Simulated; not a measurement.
According to plane-wave PAW PBE, Y₂C in the trigonal phase (R-3m; C on 3a, Y on 6c) relaxes to a = 3.607 Å, c = 18.424 Å. C has 6 nearest neighbours from 2.48 Å (octahedral); Y has 3 nearest neighbours from 2.48 Å (trigonal pyramidal). Against the elements it lies at -0.31 eV/atom, with no fitted shifts.

Electronic character: metallic (no gap).

The bulk modulus is 58.3 GPa.

Measured, for comparison: ΔH_f (eV/atom) -0.33 [room temperature; 298 K; as given in Amanda Wang, Ryan Kingsbury, Matthew McDermott et al., Scientific Reports (2021), doi:10.1038/s41598-021-94550-5] against -0.31. The calculation is for a static lattice.

The workflow started from an entry of the Crystallography Open Database (COD). Whether it is the stable phase at ambient conditions was not checked. The cell was relaxed with PBE under the symmetry of its start; whether a distortion lowers the energy is not shown. No spin polarisation was allowed. The references are the lowest solids computed at this level, not always the standard phases. Spin–orbit coupling is left out wherever it is not named.

Potentials: the later of the program's two PAW sets.
